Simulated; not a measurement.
Results of r²SCAN-D4 (PAW) for SnS (Pnma, No. 62).

Numerical settings: plane-wave cutoff 500 eV, 10×10×4 k mesh (along the axes of the cell as run), Fermi–Dirac smearing 0.05 eV, scalar-relativistic PAW data made under PBE.

Cell (relaxed at this level):

```yaml
crystal:
  lattice:
    - [3.95970, 0.00000, 0.00000]
    - [0.00000, 4.52873, 0.00000]
    - [0.00000, 0.00000, 11.40653]
  atoms:
    - { symbol: Sn, position: [0.25000, 0.36124, 0.62254] }
    - { symbol: Sn, position: [0.25000, 0.13876, 0.12254] }
    - { symbol: Sn, position: [0.75000, 0.63876, 0.37746] }
    - { symbol: Sn, position: [0.75000, 0.86124, 0.87746] }
    - { symbol: S, position: [0.25000, 0.01750, 0.34806] }
    - { symbol: S, position: [0.25000, 0.48250, 0.84806] }
    - { symbol: S, position: [0.75000, 0.98250, 0.65194] }
    - { symbol: S, position: [0.75000, 0.51750, 0.15194] }
```

Task: What does this level give for the band gap?

Result: 
- band gap: 1.33 eV (on the SCF k mesh)

Measured, for comparison: band gap 1.08 eV (temperature not stated, no zero-point or thermal correction, compiled measured gap; kind and temperature not stated; as tabulated in Kothakonda et al. (2022), arXiv:2208.02841).

Note: the relaxation could not lower the start's symmetry, so the cell can be a saddle point above a distorted one; the volume lies 5 % above that of the published cell.

Spin–orbit coupling is not included.

Static lattice: no zero-point or thermal effects.

The program is a first-principles code.
